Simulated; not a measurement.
# NH3Cl (doublet): one geometry, many settings at distance N1–H4 along a hydrogen transfer = 1.057 Å

Aim: run NH3Cl (doublet) at one geometry under a spread of methods and options, and see what each costs and gives.

Method: the settings change from run to run; program: unnamed code, Gaussian basis.

5 further runs of the same task are left out: 5 that didn't finish.

## Step 1: What is computed

The geometry derives from fragments relaxed apart (PBE0/def2-TZVP) and kept rigid, so it is no stationary point. A hydrogen atom is moved between rigid fragments.

5 atoms, charge 0, spin multiplicity 2.

Atoms are counted from 1 here; the program's logs count them from 0.

Bond lengths: N1–H2 1.012 Å, N1–H3 1.012 Å, N1–H4 1.057 Å, H4–Cl5 1.614 Å. Angles: H2–N1–H3 107.1°, H2–N1–H4 107.1°, H3–N1–H4 107.1°, N1–H4–Cl5 180.0°.

## Step 2: BCCD/STO-3G

Input file in.yaml:

```yaml
crystal:
  periodic: [false, false, false]
  atoms:
    - {symbol: N, position_ang: [-1.813161, -0.010862, -0.016905]}
    - {symbol: H, position_ang: [-2.110441, 0.956972, -0.016905]}
    - {symbol: H, position_ang: [-2.110440, -0.413161, 0.863355]}
    - {symbol: H, position_ang: [-0.756161, -0.010861, -0.016905]}
    - {symbol: Cl, position_ang: [0.857839, -0.010861, -0.016905]}
basis:
  gaussian: {orbitals: STO-3G, fitting: {mean_field: def2-universal-jkfit}}
magnetization: {spin_polarized: true, initial_magnetization: 1}
hamiltonian: {xc: {name: PBE}}
correlation: {method: bccd, electrons: all}
```

Launch:

```
$ dft run in.yaml --threads 1 --pin off --events-out ev --progress --plain --max-ram 2393MiB
```

Output, cut to the lines that bear on the results:

```text
Functional definition: PBE
  name "PBE"
  cite "Perdew, Burke & Ernzerhof, Phys. Rev. Lett. 77, 3865 (1996) doi:10.1103/PhysRevLett.77.3865"
  parent pbe
[...]
259 factors; integrals over basis functions are off by at most 9.1e-3 eV
[...]
mean field -13895.59635611 eV, -510.6537473134 hartree, gradient 1.2e-6 eV, S^2 0.751164; 9 other end points of the search recorded, 0 dependent functions left out
reference -13876.19613682 eV, -509.9408024046 hartree; 14, 13 occupied and 3, 4 virtual orbitals, 259 factors
second order -1.79983316 eV of doubles, -0.17969059 eV of singles
cycle   1  -2.12127345 eV  change   -5.8e-1 eV  update   5.9e-2
[...]
cycle  17  -2.68054701 eV  change   -2.2e-6 eV  update   6.4e-6
WARN: these amplitudes may be one of several solutions (largest doubles amplitude 0.07, level shift 8.58 eV)
Total energy: -13878.87668383 eV, -510.0393106903 hartree
```

It took 1.3 s on 1 thread of AMD EPYC 9R45, shared host.

From the report: ⟨S²⟩ of the determinant 0.751 (pure doublet: 0.75); correlation -2.6805 eV; largest double amplitude 0.07. The report flags that the cluster equations may have other roots.

## Step 3: NEVPT2(11,6)/STO-3G

in.yaml: that of step 2 with these lines changed.

```diff
@@ -9,5 +9,5 @@
 basis:
-  gaussian: {orbitals: STO-3G, fitting: {mean_field: def2-universal-jkfit}}
-magnetization: {spin_polarized: true, initial_magnetization: 1}
-hamiltonian: {xc: {name: PBE}}
-correlation: {method: bccd, electrons: all}
+  gaussian: {orbitals: STO-3G}
+magnetization: {spin_polarized: false, initial_magnetization: 1}
+correlation: {method: sc_nevpt2, electrons: valence, active_space: {window: {electrons: 11, orbitals: 6}}}
+accuracy: high
```

Same command.

Output, cut to the lines that bear on the results:

```text
Functional definition: HF
  name "HF"
  cite "Fock, Z. Phys. 61, 126 (1930) doi:10.1007/BF01340294"
  parent pbe
[...]
267 factors; integrals over basis functions are off by at most 1.4e-8 eV
[...]
mean field -13876.79994683 eV, -509.9629920131 hartree, gradient 1.4e-8 eV, S^2 0.750000; 14 other end points of the search recorded, 0 dependent functions left out
reference -13876.79994683 eV, -509.9629920131 hartree; 14, 13 occupied and 3, 4 virtual orbitals, 267 factors
state -13876.79994683 eV, -509.9629920131 hartree
state -13876.79994683 eV, -509.9629920131 hartree; corrected -13878.13197365 eV, -510.0119430961 hartree
WARN: 5 active orbitals are nearly empty or full. The corrections depend on them more than the energy does, and are more stable in an active space without them
Total energy: -13878.13197365 eV, -510.0119430961 hartree
```

Wall time 0.18 s (1 thread of AMD EPYC 9R45, shared host).

From the report: 4 determinants; active occupations 2.00, 2.00, 2.00, 2.00, 2.00, 1.00. The report marks this result as in doubt.

## Step 4: CASSCF(9,6)/cc-pVDZ

in.yaml: that of step 3 with these lines changed.

```diff
@@ -9,5 +9,4 @@
 basis:
-  gaussian: {orbitals: STO-3G}
+  gaussian: {orbitals: cc-pVDZ}
 magnetization: {spin_polarized: false, initial_magnetization: 1}
-correlation: {method: sc_nevpt2, electrons: valence, active_space: {window: {electrons: 11, orbitals: 6}}}
-accuracy: high
+correlation: {active_space: {window: {electrons: 9, orbitals: 6}, states: [{multiplicity: 2, weights: [1, 1, 0.5]}]}}
```

The command is unchanged.

Output, cut to the lines that bear on the results:

```text
Functional definition: HF
  name "HF"
  cite "Fock, Z. Phys. 61, 126 (1930) doi:10.1007/BF01340294"
  parent pbe
[...]
891 factors; integrals over basis functions are off by at most 1.9e-7 eV
[...]
mean field -14030.88506011 eV, -515.6255154835 hartree, gradient 2.4e-6 eV, S^2 0.750000; 12 other end points of the search recorded, 0 dependent functions left out
reference -14030.88506011 eV, -515.6255154835 hartree; 14, 13 occupied and 33, 34 virtual orbitals, 891 factors
state -14031.38212712 eV, -515.6437823592 hartree
state -14030.78753391 eV, -515.6219314617 hartree
state -14030.72965742 eV, -515.6198045401 hartree
Total energy: -14031.01379589 eV, -515.6302464364 hartree
```

It took 2.1 s on 1 thread of AMD EPYC 9R45, shared host.

From the report: 90 determinants; active occupations (of the averaged states) 2.00, 1.98, 1.80, 1.60, 1.60, 0.02.

## Step 5: All runs side by side

 † marks a result that the program doubts.

```csv
level,correlated,functions,energy (eV),time
BCCD/STO-3G (on PBE orbitals) †,all,17,-13878.8767,1.3 s
"NEVPT2(11,6)/STO-3G †",valence,17,-13878.1320,0.18 s
"CASSCF(9,6)/cc-pVDZ (mean of several states)",,47,-14031.0138,2.1 s
```

## Step 6: Summary of results

| quantity | value |
| --- | --- |
| runs | 3 |
| quickest | NEVPT2(11,6)/STO-3G †, 0.18 s |
| slowest | CASSCF(9,6)/cc-pVDZ (mean of several states), 2.1 s |

Total energies in different bases, with other cores or another treatment of relativity can't be set against each other. CASSCF(9,6)/cc-pVDZ (mean of several states) took 12 times as long as NEVPT2(11,6)/STO-3G †; the jobs differ in more than the method.
